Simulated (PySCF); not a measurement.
The aim was a calculation of H2O, triplet, at the geometry of the source list (a higher spin typed on purpose: for a closed-shell molecule this is an excited state) with LC-WPBE/6-31G, TDA (PySCF).

Input for PySCF:
```python
from pyscf import gto, scf, dft, tdscf

mol = gto.M(
    atom='''
O     0.014800    0.379500    0.020200
H    -0.777600   -0.160200    0.000900
H     0.762800   -0.219300   -0.021100
''',
    basis='6-31g',
    charge=0,
    spin=2,
    verbose=4,
)

mf = dft.UKS(mol)
mf.xc = 'lc_wpbe'
mf.kernel()
td = mf.TDA()
td.nstate = 5
td.kernel()
td.analyze()
```

What the program printed (banner, timings and long lists left out):

```
PySCF version 2.14.0

[INPUT] verbose = 4
[INPUT] num. atoms = 3
[INPUT] num. electrons = 10
[INPUT] charge = 0
[INPUT] spin (= nelec alpha-beta = 2S) = 2
[INPUT] symmetry False subgroup None
[INPUT] Mole.unit = angstrom
[INPUT] Symbol           X                Y                Z      unit          X                Y                Z       unit  Magmom
[INPUT]  1 O      0.014800000000   0.379500000000   0.020200000000 AA    0.027967946644   0.717151064272   0.038172467716 Bohr   0.0
[INPUT]  2 H     -0.777600000000  -0.160200000000   0.000900000000 AA   -1.469451034462  -0.302734125155   0.001700753512 Bohr   0.0
[INPUT]  3 H      0.762800000000  -0.219300000000  -0.021100000000 AA    1.441483087818  -0.414416939117  -0.039873221228 Bohr   0.0

nuclear repulsion = 9.17216860987733
number of shells = 9
number of NR pGTOs = 30
number of NR cGTOs = 13
basis = 6-31g
ecp = {}

******** <class 'pyscf.dft.uks.UKS'> ********
method = UKS
initial guess = minao
damping factor = 0
level_shift factor = 0
DIIS = <class 'pyscf.scf.diis.CDIIS'>
diis_start_cycle = 1
diis_space = 8
diis_damp = 0
SCF conv_tol = 1e-09
SCF conv_tol_grad = None
SCF max_cycles = 50
direct_scf = True
direct_scf_tol = 1e-13
number electrons alpha = 6  beta = 4
XC library pyscf.dft.libxc version 7.1.2
    S. Lehtola, C. Steigemann, M. J. T. Oliveira, and M. A. L. Marques,  SoftwareX 7, 1–5 (2018)
XC functionals = lc_wpbe
    O. A. Vydrov and G. E. Scuseria,  J. Chem. Phys. 125, 234109 (2006)
radial grids:
    Treutler-Ahlrichs [JCP 102, 346 (1995); DOI:10.1063/1.469408] (M4) radial grids

becke partition: Becke, JCP 88, 2547 (1988); DOI:10.1063/1.454033
pruning grids: <function nwchem_prune>
grids dens level: 3
symmetrized grids: False
atomic radii adjust function: <function treutler_atomic_radii_adjust>
small_rho_cutoff = 0
Set gradient conv threshold to 3.16228e-05
tot grids = 33704
init E= -76.2204997655475

cycle= 1 E= -76.0480030911635  delta_E= 0.172  |g|= 0.0977  |ddm|= 2.96
cycle= 2 E= -76.0544318705912  delta_E= -0.00643  |g|= 0.015  |ddm|= 0.134
cycle= 3 E= -76.0546218829853  delta_E= -0.00019  |g|= 0.00253  |ddm|= 0.03
cycle= 4 E= -76.0546282360931  delta_E= -6.35e-06  |g|= 0.00131  |ddm|= 0.00587
cycle= 5 E= -76.054629082178  delta_E= -8.46e-07  |g|= 0.000294  |ddm|= 0.00246
cycle= 6 E= -76.0546291843003  delta_E= -1.02e-07  |g|= 6.77e-05  |ddm|= 0.000661
cycle= 7 E= -76.0546291909038  delta_E= -6.6e-09  |g|= 8.67e-06  |ddm|= 0.000169
cycle= 8 E= -76.0546291909931  delta_E= -8.93e-11  |g|= 9.49e-07  |ddm|= 2.09e-05
Extra cycle  E= -76.0546291909942  delta_E= -1.14e-12  |g|= 3.8e-07  |ddm|= 2.31e-06
converged SCF energy = -76.0546291909942  <S^2> = 2.0013024  2S+1 = 3.0008681
<class 'pyscf.tdscf.uks.TDA'> does not have attributes  nstate

******** <class 'pyscf.tdscf.uks.TDA'> for <class 'pyscf.dft.uks.UKS'> ********
nstates = 3
deg_eia_thresh = 1.000e-03
wfnsym = None
conv_tol = 1e-05
eigh lindep = 1e-12
eigh level_shift = 0
eigh max_cycle = 100

Excitation energies (eV)
[2.24409997 2.54551305 6.29625064]

** Excitation energies and oscillator strengths **
Excited State   1:      2.24410 eV    552.49 nm  f=0.0016
       4b ->    5b      0.99901
Excited State   2:      2.54551 eV    487.07 nm  f=0.1781
       6a ->    7a      0.99403
Excited State   3:      6.29625 eV    196.92 nm  f=0.0000
       3b ->    5b     -0.99779

** Transition electric dipole moments (AU) **
state          X           Y           Z        Dip. S.      Osc.
  1         0.0021     -0.0090      0.1680      0.0283      0.0016
  2         1.6886     -0.0647     -0.0241      2.8560      0.1781
  3        -0.0000      0.0000     -0.0001      0.0000      0.0000

** Transition velocity dipole moments (imaginary part, AU) **
state          X           Y           Z        Dip. S.      Osc.
  1         0.0009     -0.0039      0.0723      0.0052      0.0424
  2         0.0874     -0.0034     -0.0012      0.0076      0.0545
  3        -0.0000      0.0000     -0.0000      0.0000      0.0000

** Transition magnetic dipole moments (imaginary part, AU) **
state          X           Y           Z
  1        -0.9790      0.0374      0.0140
  2        -0.0025      0.0112     -0.2083
  3        -0.0380     -0.9759     -0.0519
```

Q: Diagnose this run.

A: td.nstate is no attribute, so the default of three states ran. The run ends without an error and gives excitation energies of 2.24, 2.55, 6.30 eV, where the correct input gives 2.24, 2.55, 6.30, 13.06, 13.85 eV. Mend: td.nstates.
```diff
 td = mf.TDA()
-td.nstate = 5
+td.nstates = 5
 td.kernel()
```
